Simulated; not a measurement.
# AlH4 (doublet): one geometry, many settings at distance H2–H3 = 0.604 Å

Aim: run AlH4 (doublet) at one geometry under a spread of methods and options, and see what each costs and gives.

Program: an electronic-structure code, Gaussian basis. Level of theory: the settings change from run to run. These are calculated values, not measurements.

27 further runs of the same task are left out: 8 for a known fault of the program, 4 for a mislabelled method, 10 that didn't finish, 5 set aside as unsound or not needed.

## Step 1: The system

The geometry derives from a PBE0/def2-TZVP stationary point (not a proven minimum). One bond is set to the value named and the two fragments are kept rigid.

5 atoms, charge 0, spin multiplicity 2.

Atoms are counted from 1 here; the program's logs count them from 0.

Bond lengths: Al1–H4 1.595 Å, Al1–H5 1.595 Å, H2–H3 0.604 Å. Angles: H4–Al1–H5 120.0°.

## Step 2: CASCI(3,3)/def2-SVP

in.yaml

```yaml
crystal:
  periodic: [false, false, false]
  atoms:
    - {symbol: Al, position_ang: [-0.065141, 0.000073, -0.132971]}
    - {symbol: H, position_ang: [0.443448, 0.001728, 1.985569]}
    - {symbol: H, position_ang: [-0.160049, -0.006711, 1.962413]}
    - {symbol: H, position_ang: [0.728027, 1.383236, -0.189000]}
    - {symbol: H, position_ang: [0.732338, -1.380203, -0.199493]}
basis:
  gaussian: {orbitals: def2-SVP}
magnetization: {spin_polarized: false, initial_magnetization: 1}
correlation: {active_space: {window: {electrons: 3, orbitals: 3}, fixed_orbitals: true}}
```

The run is started by

```
$ dft run in.yaml --threads 1 --pin off --events-out ev --progress --plain --max-ram 2393MiB
```

Output:

```text
Functional definition: HF
  name "HF"
  cite "Fock, Z. Phys. 61, 126 (1930) doi:10.1007/BF01340294"
  parent pbe
  exchange = exact_x
  correlation = 0
364 factors; integrals over basis functions are off by at most 1.3e-3 eV
mean field evaluation 1: about -6640.1366 eV, gradient 1.0e1 eV
mean field evaluation 2: about -6640.1391 eV, gradient 1.0e1 eV
mean field evaluation 4: about -6640.9818 eV, gradient 3.5e-1 eV
mean field evaluation 8: about -6640.9836 eV, gradient 3.7e-4 eV
mean field -6640.98357069 eV, -244.0516448026 hartree, gradient 2.5e-6 eV, S^2 0.750000; 0 other end points of the search recorded, 0 dependent functions left out
reference -6640.98357069 eV, -244.0516448026 hartree; 9, 8 occupied and 29, 30 virtual orbitals, 364 factors
state -6640.98871064 eV, -244.0518336923 hartree
Total energy: -6640.98871064 eV, -244.0518336923 hartree
```

It took 0.15 s on 1 thread of Arm Neoverse V1, shared host.

From the report: 9 determinants; active occupations 2.00, 1.00, 0.00.

## Step 3: NEVPT2(7,4)/6-31G

Changes to in.yaml since step 2:

```diff
@@ -9,4 +9,5 @@
 basis:
-  gaussian: {orbitals: def2-SVP}
+  gaussian: {orbitals: 6-31G}
 magnetization: {spin_polarized: false, initial_magnetization: 1}
-correlation: {active_space: {window: {electrons: 3, orbitals: 3}, fixed_orbitals: true}}
+correlation: {method: sc_nevpt2, electrons: all, active_space: {window: {electrons: 7, orbitals: 4}, states: [{multiplicity: 2, weights: [1, 0.5, 1, 0.5]}], root: 2}}
+scf: {lower_state_search: off}
```

Same command.

Output, cut to the lines that bear on the results:

```text
Functional definition: HF
  name "HF"
  cite "Fock, Z. Phys. 61, 126 (1930) doi:10.1007/BF01340294"
  parent pbe
[...]
463 factors; integrals over basis functions are off by at most 1.0e-7 eV
[...]
mean field -6642.06180904 eV, -244.0912693309 hartree, gradient 6.0e-6 eV, S^2 0.750000; 0 other end points of the search recorded, 0 dependent functions left out
reference -6642.06180904 eV, -244.0912693309 hartree; 9, 8 occupied and 12, 13 virtual orbitals, 463 factors
state -6641.87561515 eV, -244.0844268316 hartree
state -6636.21709741 eV, -243.8764801405 hartree
state -6633.49167003 eV, -243.7763225315 hartree
state -6627.16233784 eV, -243.5437238636 hartree
state -6641.87561515 eV, -244.0844268316 hartree; corrected -6643.16159139 eV, -244.1316855869 hartree
state -6636.21709741 eV, -243.8764801405 hartree; corrected -6638.03435417 eV, -243.9432630944 hartree
state -6633.49167003 eV, -243.7763225315 hartree; corrected -6635.39235415 eV, -243.8461713844 hartree
state -6627.16233784 eV, -243.5437238636 hartree; corrected -6629.67070303 eV, -243.6359045841 hartree
Total energy: -6635.39235415 eV, -243.8461713844 hartree
Checks for a lower state left out: stability, starts, cluster_reference, orbital_swaps, neighbouring_geometries, increment
```

It took 0.21 s on 1 thread of Arm Neoverse V1, shared host.

From the report: 4 determinants; active occupations (of the averaged states) 1.83, 1.83, 1.67, 1.67.

## Step 4: MP2 on ROHF/def2-SVP

Changes to in.yaml since step 3:

```diff
@@ -9,5 +9,4 @@
 basis:
-  gaussian: {orbitals: 6-31G}
+  gaussian: {orbitals: def2-SVP, point_charges: [{charge: 1.00, position_ang: [4.075, 0.935, -0.524]}]}
 magnetization: {spin_polarized: false, initial_magnetization: 1}
-correlation: {method: sc_nevpt2, electrons: all, active_space: {window: {electrons: 7, orbitals: 4}, states: [{multiplicity: 2, weights: [1, 0.5, 1, 0.5]}], root: 2}}
-scf: {lower_state_search: off}
+correlation: {method: mp2, electrons: valence}
```

The command is unchanged.

Output:

```text
Functional definition: HF
  name "HF"
  cite "Fock, Z. Phys. 61, 126 (1930) doi:10.1007/BF01340294"
  parent pbe
  exchange = exact_x
  correlation = 0
364 factors; integrals over basis functions are off by at most 1.3e-3 eV
mean field evaluation 1: about -6640.3984 eV, gradient 1.0e1 eV
mean field evaluation 2: about -6640.4017 eV, gradient 1.0e1 eV
mean field evaluation 4: about -6641.2833 eV, gradient 3.7e-1 eV
mean field evaluation 8: about -6641.2853 eV, gradient 3.2e-4 eV
mean field -6641.28531459 eV, -244.0627336862 hartree, gradient 2.1e-6 eV, S^2 0.750000; 0 other end points of the search recorded, 0 dependent functions left out
mean field evaluation 16: about -6641.3034 eV, gradient 1.0e-1 eV
5 core orbitals not correlated: weight in the atoms' cores, before any rotation towards them, 1.000 or more for the frozen orbitals, at most 0.000 for the correlated occupied ones
reference -6641.28531459 eV, -244.0627336862 hartree; 4, 3 occupied and 29, 30 virtual orbitals, 364 factors
second order -2.25090054 eV of doubles, -0.01188077 eV of singles
Total energy: -6643.54809589 eV, -244.1458893654 hartree
```

It took 0.21 s on 1 thread of Arm Neoverse V1, shared host.

## Step 5: NEVPT2(1,2)/6-31G

Changes to in.yaml since step 4:

```diff
@@ -9,4 +9,5 @@
 basis:
-  gaussian: {orbitals: def2-SVP, point_charges: [{charge: 1.00, position_ang: [4.075, 0.935, -0.524]}]}
+  gaussian: {orbitals: 6-31G}
 magnetization: {spin_polarized: false, initial_magnetization: 1}
-correlation: {method: mp2, electrons: valence}
+correlation: {method: sc_nevpt2, electrons: all, active_space: {window: {electrons: 1, orbitals: 2}, states: [{multiplicity: 2, weights: [0.5, 0.5]}], root: 1}}
+output: {forces: true}
```

The command is unchanged.

Output, cut to the lines that bear on the results:

```text
Functional definition: HF
  name "HF"
  cite "Fock, Z. Phys. 61, 126 (1930) doi:10.1007/BF01340294"
  parent pbe
[...]
463 factors; integrals over basis functions are off by at most 1.0e-7 eV
[...]
mean field -6642.06180904 eV, -244.0912693309 hartree, gradient 6.0e-6 eV, S^2 0.750000; 0 other end points of the search recorded, 0 dependent functions left out
reference -6642.06180904 eV, -244.0912693309 hartree; 9, 8 occupied and 12, 13 virtual orbitals, 463 factors
state -6642.01813070 eV, -244.0896641818 hartree
state -6638.93118639 eV, -243.9762210707 hartree
state -6642.01813070 eV, -244.0896641818 hartree; corrected -6643.44273254 eV, -244.1420173337 hartree
state -6638.93118639 eV, -243.9762210707 hartree; corrected -6640.45014969 eV, -244.0320419423 hartree
[...]
Total energy: -6640.45014969 eV, -244.0320419423 hartree
Atom 0 at    -0.065141     0.000073    -0.132971 Å, force     1.397391     0.007151    -3.045355 eV/Å
Atom 1 at     0.443448     0.001728     1.985569 Å, force     7.824424     0.106052     1.654766 eV/Å
Atom 2 at    -0.160049    -0.006711     1.962413 Å, force    -7.408856    -0.109051     0.881249 eV/Å
Atom 3 at     0.728027     1.383236    -0.189000 Å, force    -0.907138     0.510330     0.256229 eV/Å
Atom 4 at     0.732338    -1.380203    -0.199493 Å, force    -0.905821    -0.514483     0.253110 eV/Å
Dipole moment:    -0.437502    -0.001784     0.522173 e Å
```

Wall time 0.42 s (1 thread of Arm Neoverse V1, shared host).

From the report: 2 determinants; active occupations (of the averaged states) 0.50, 0.50.

## Step 6: HF/6-31G

Changes to in.yaml since step 5:

```diff
@@ -11,3 +11,4 @@
 magnetization: {spin_polarized: false, initial_magnetization: 1}
-correlation: {method: sc_nevpt2, electrons: all, active_space: {window: {electrons: 1, orbitals: 2}, states: [{multiplicity: 2, weights: [0.5, 0.5]}], root: 1}}
-output: {forces: true}
+hamiltonian: {xc: hf}
+scf: {lower_state_search: off}
+output: {forces: true, orbitals: {seedname: orbitals}}
```

Same command.

Output, cut to the lines that bear on the results:

```text
Functional definition: HF
  name "HF"
  cite "Fock, Z. Phys. 61, 126 (1930) doi:10.1007/BF01340294"
  parent pbe
[...]
266 factors; integrals over basis functions are off by at most 1.3e-3 eV
[...]
mean field -6642.06174197 eV, -244.0912668662 hartree, gradient 5.8e-6 eV, S^2 0.750000; 0 other end points of the search recorded, 0 dependent functions left out
[...]
reference -6642.06174197 eV, -244.0912668662 hartree; 9, 8 occupied and 12, 13 virtual orbitals, 266 factors
Total energy: -6642.06174197 eV, -244.0912668662 hartree
Atom 0 at    -0.065141     0.000073    -0.132971 Å, force    -0.283279     0.002060    -0.690988 eV/Å
Atom 1 at     0.443448     0.001728     1.985569 Å, force     7.916440     0.109202     0.599365 eV/Å
Atom 2 at    -0.160049    -0.006711     1.962413 Å, force    -7.861212    -0.112256     0.104068 eV/Å
Atom 3 at     0.728027     1.383236    -0.189000 Å, force     0.113912     0.125054    -0.007270 eV/Å
Atom 4 at     0.732338    -1.380203    -0.199493 Å, force     0.114140    -0.124060    -0.005176 eV/Å
Dipole moment:    -0.137816    -0.000728     0.196618 e Å
Checks for a lower state left out: stability, starts, cluster_reference, orbital_swaps, neighbouring_geometries, increment
```

Wall time 0.15 s (1 thread of Arm Neoverse V1, shared host).

## Step 7: BCCD/STO-3G

Changes to in.yaml since step 6:

```diff
@@ -9,6 +9,7 @@
 basis:
-  gaussian: {orbitals: 6-31G}
+  gaussian: {orbitals: STO-3G}
 magnetization: {spin_polarized: false, initial_magnetization: 1}
-hamiltonian: {xc: hf}
+hamiltonian: {xc: {name: PBE}}
+correlation: {method: bccd, electrons: outside_noble_gas}
 scf: {lower_state_search: off}
-output: {forces: true, orbitals: {seedname: orbitals}}
+output: {forces: true}
```

Launched as before.

Output, cut to the lines that bear on the results:

```text
Functional definition: PBE
  name "PBE"
  cite "Perdew, Burke & Ernzerhof, Phys. Rev. Lett. 77, 3865 (1996) doi:10.1103/PhysRevLett.77.3865"
  parent pbe
[...]
142 factors; integrals over basis functions are off by at most 3.9e-5 eV
[...]
mean field -6572.94284774 eV, -241.5511943536 hartree, gradient 1.1e-6 eV, S^2 0.750000; 0 other end points of the search recorded, 0 dependent functions left out
5 core orbitals not correlated: weight in the atoms' cores, before any rotation towards them, 0.999 or more for the frozen orbitals, at most 0.000 for the correlated occupied ones
reference -6562.01437219 eV, -241.1495802849 hartree; 4, 3 occupied and 4, 5 virtual orbitals, 142 factors
second order -1.00216095 eV of doubles, -0.12522469 eV of singles
cycle   1  -1.45304877 eV  change   -3.3e-1 eV  update   4.8e-2
[...]
cycle  10  -1.62628901 eV  change   -1.8e-6 eV  update   1.4e-6
[...]
Total energy: -6563.64066120 eV, -241.2093453035 hartree
Atom 0 at    -0.065141     0.000073    -0.132971 Å, force     0.597210     0.004401    -1.200566 eV/Å
Atom 1 at     0.443448     0.001728     1.985569 Å, force     9.685883     0.133086     0.937040 eV/Å
Atom 2 at    -0.160049    -0.006711     1.962413 Å, force    -9.541798    -0.135915     0.128653 eV/Å
Atom 3 at     0.728027     1.383236    -0.189000 Å, force    -0.368651    -1.363685     0.060951 eV/Å
Atom 4 at     0.732338    -1.380203    -0.199493 Å, force    -0.372645     1.362112     0.073922 eV/Å
Dipole moment:    -0.293087    -0.000744     0.109758 e Å
Checks for a lower state left out: starts, cluster_reference, orbital_swaps, neighbouring_geometries, increment
```

It took 0.99 s on 1 thread of Arm Neoverse V1, shared host.

From the report: correlation -1.6263 eV; largest double amplitude 0.08.

## Step 8: NEVPT2(7,7)/6-31G

Changes to in.yaml since step 7:

```diff
@@ -9,7 +9,5 @@
 basis:
-  gaussian: {orbitals: STO-3G}
+  gaussian: {orbitals: 6-31G}
 magnetization: {spin_polarized: false, initial_magnetization: 1}
-hamiltonian: {xc: {name: PBE}}
-correlation: {method: bccd, electrons: outside_noble_gas}
-scf: {lower_state_search: off}
+correlation: {method: sc_nevpt2, electrons: all, active_space: {window: {electrons: 7, orbitals: 7}}}
 output: {forces: true}
```

The command is unchanged.

Output, cut to the lines that bear on the results:

```text
Functional definition: HF
  name "HF"
  cite "Fock, Z. Phys. 61, 126 (1930) doi:10.1007/BF01340294"
  parent pbe
[...]
266 factors; integrals over basis functions are off by at most 1.3e-3 eV
[...]
mean field -6642.06174197 eV, -244.0912668662 hartree, gradient 5.8e-6 eV, S^2 0.750000; 0 other end points of the search recorded, 0 dependent functions left out
reference -6642.06174197 eV, -244.0912668662 hartree; 9, 8 occupied and 12, 13 virtual orbitals, 266 factors
state -6643.32010393 eV, -244.1375108155 hartree
state -6643.32010393 eV, -244.1375108155 hartree; corrected -6643.75295567 eV, -244.1534178234 hartree
[...]
Total energy: -6643.75295567 eV, -244.1534178234 hartree
Atom 0 at    -0.065141     0.000073    -0.132971 Å, force    -0.551445     0.000879    -0.646616 eV/Å
Atom 1 at     0.443448     0.001728     1.985569 Å, force     8.589445     0.118186     0.623650 eV/Å
Atom 2 at    -0.160049    -0.006711     1.962413 Å, force    -8.534220    -0.121122     0.057562 eV/Å
Atom 3 at     0.728027     1.383236    -0.189000 Å, force     0.247611     0.416250    -0.017217 eV/Å
Atom 4 at     0.732338    -1.380203    -0.199493 Å, force     0.248609    -0.414192    -0.017378 eV/Å
Dipole moment:    -0.090975    -0.000523     0.192172 e Å
```

Wall time 4.1 s (1 thread of Arm Neoverse V1, shared host).

From the report: 1,225 determinants; active occupations 1.99, 1.98, 1.97, 1.00, 0.03, 0.02, 0.01.

## Step 9: CCSDT(Q) on ROHF/6-31G

Changes to in.yaml since step 8:

```diff
@@ -11,3 +11,3 @@
 magnetization: {spin_polarized: false, initial_magnetization: 1}
-correlation: {method: sc_nevpt2, electrons: all, active_space: {window: {electrons: 7, orbitals: 7}}}
-output: {forces: true}
+correlation: {method: ccsdt_q, electrons: outside_noble_gas}
+accuracy: high
```

Same command.

Output, cut to the lines that bear on the results:

```text
Functional definition: HF
  name "HF"
  cite "Fock, Z. Phys. 61, 126 (1930) doi:10.1007/BF01340294"
  parent pbe
[...]
483 factors; integrals over basis functions are off by at most 3.8e-9 eV
[...]
mean field -6642.06180905 eV, -244.0912693313 hartree, gradient 6.4e-8 eV, S^2 0.750000; 1 other end points of the search recorded, 0 dependent functions left out
determinant -6642.06180905 eV, -244.0912693313 hartree, with singles and doubles -6643.88741713 eV, -244.1583591911 hartree
determinant -6638.95916336 eV, -243.9772492052 hartree, with singles and doubles -6641.07374732 eV, -244.0549587325 hartree
5 core orbitals not correlated: weight in the atoms' cores, before any rotation towards them, 1.000 or more for the frozen orbitals, at most 0.000 for the correlated occupied ones
reference -6642.06180905 eV, -244.0912693313 hartree; 4, 3 occupied and 12, 13 virtual orbitals, 483 factors
second order -1.27855277 eV of doubles, -0.00597844 eV of singles
cycle   1  -1.64116047 eV  change   -3.6e-1 eV  update   5.1e-2
[...]
cycle  22  -1.85062724 eV  change   4.7e-10 eV  update  5.2e-10
perturbative correction -0.00029721 eV, -0.0000109224 hartree
Total energy: -6643.91273350 eV, -244.1592895503 hartree
```

It took 1.1 s on 1 thread of Arm Neoverse V1, shared host.

From the report: correlation -1.8509 eV; T1 0.013; largest double amplitude 0.04.

## Step 10: CCSDT on ROHF/6-31G

Changes to in.yaml since step 9:

```diff
@@ -11,3 +11,4 @@
 magnetization: {spin_polarized: false, initial_magnetization: 1}
-correlation: {method: ccsdt_q, electrons: outside_noble_gas}
+correlation: {method: ccsdt, electrons: outside_noble_gas}
 accuracy: high
+scf: {lower_state_search: light}
```

Same command.

Output, cut to the lines that bear on the results:

```text
Functional definition: HF
  name "HF"
  cite "Fock, Z. Phys. 61, 126 (1930) doi:10.1007/BF01340294"
  parent pbe
[...]
483 factors; integrals over basis functions are off by at most 3.8e-9 eV
[...]
mean field -6642.06180905 eV, -244.0912693313 hartree, gradient 6.4e-8 eV, S^2 0.750000; 1 other end points of the search recorded, 0 dependent functions left out
determinant -6642.06180905 eV, -244.0912693313 hartree, with singles and doubles -6643.88741713 eV, -244.1583591911 hartree
determinant -6638.95916336 eV, -243.9772492052 hartree, with singles and doubles -6641.07374732 eV, -244.0549587325 hartree
5 core orbitals not correlated: weight in the atoms' cores, before any rotation towards them, 1.000 or more for the frozen orbitals, at most 0.000 for the correlated occupied ones
reference -6642.06180905 eV, -244.0912693313 hartree; 4, 3 occupied and 12, 13 virtual orbitals, 483 factors
second order -1.27855277 eV of doubles, -0.00597844 eV of singles
cycle   1  -1.64116047 eV  change   -3.6e-1 eV  update   5.1e-2
[...]
cycle  22  -1.85062724 eV  change   4.7e-10 eV  update  5.2e-10
Total energy: -6643.91243629 eV, -244.1592786279 hartree
```

It took 0.93 s on 1 thread of Arm Neoverse V1, shared host.

From the report: correlation -1.8506 eV; T1 0.013; largest double amplitude 0.04.

## Step 11: The runs in one table

Where basis and cores are those of an earlier FCI/6-31G run (-6643.9129 eV), and the state is the same kind, the miss against it is given.

| level | correlated | functions | energy (eV) | from FCI (meV) | time |
| --- | --- | --- | --- | --- | --- |
| CASCI(3,3)/def2-SVP |  | 38 | -6640.9887 |  | 0.15 s |
| NEVPT2(7,4)/6-31G (excited root 2 of an average) | all | 21 | -6635.3924 |  | 0.21 s |
| MP2 on ROHF/def2-SVP (beside a point charge) | valence | 38 | -6643.5481 |  | 0.21 s |
| NEVPT2(1,2)/6-31G (excited root 1 of an average) | all | 21 | -6640.4501 |  | 0.42 s |
| HF/6-31G |  | 21 | -6642.0617 | 1851.1 | 0.15 s |
| BCCD/STO-3G (on PBE orbitals) | outside noble gas | 13 | -6563.6407 |  | 0.99 s |
| NEVPT2(7,7)/6-31G | all | 21 | -6643.7530 |  | 4.1 s |
| CCSDT(Q) on ROHF/6-31G | outside noble gas | 21 | -6643.9127 | 0.1 | 1.1 s |
| CCSDT on ROHF/6-31G | outside noble gas | 21 | -6643.9124 | 0.4 | 0.93 s |

## Step 12: What came out

| quantity | value |
| --- | --- |
| runs | 9 |
| quickest | CASCI(3,3)/def2-SVP, 0.15 s |
| slowest | NEVPT2(7,7)/6-31G, 4.1 s |

In words: Total energies in different bases, with other cores or another treatment of relativity can't be set against each other. NEVPT2(7,7)/6-31G took 27 times as long as CASCI(3,3)/def2-SVP; the jobs differ in more than the method. Hartree-Fock, CASSCF and CASCI lack dynamic correlation by design.
